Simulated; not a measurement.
Lattice thermal conductivity (direction average) of rock salt NaI from the linearised phonon Boltzmann equation (three-phonon plus isotope scattering), DFT at the r2SCAN level; third-order constants from a 54-atom supercell out to 6.8 Å, harmonic mesh 6×6×6, k mesh 6×6×6, scattering mesh 13×13×13.

```csv
T (K),κ (W/m/K)
200,?
250,2.64
300,2.20
400,1.66
500,1.34
600,1.13
```

### Question
Fit a power law y = A x^b to κ (y) against T (x) over the rows shown, predict the withheld row, and say how far to trust it.

### Answer
With u = ln x and v = ln y, the means are 5.966 and 0.5362, Σ(u−ū)(v−v̄) = -0.4990 and Σ(u−ū)² = 0.5145, so the slope is -0.970 and the intercept 6.322. The largest residual of the fit is 0.0100. At x = 200 it predicts 3.27; the computed value is 3.31, so the extrapolation misses by -0.04 (-1.3 %). The form of the fit is imposed, not derived, and one withheld row is a single test of it.

Computed at 300 K against measurement: lattice thermal conductivity 2.2 computed, 1.8 measured W/(m K) (+22 %; Cormac Toher, Corey Oses, Jose J. Plata et al., Physical Review Materials (2017), arXiv:1611.05714).  

The result is for a perfect infinite crystal and omits four-phonon processes.

Whether this phase is the stable one at each condition was not tested.
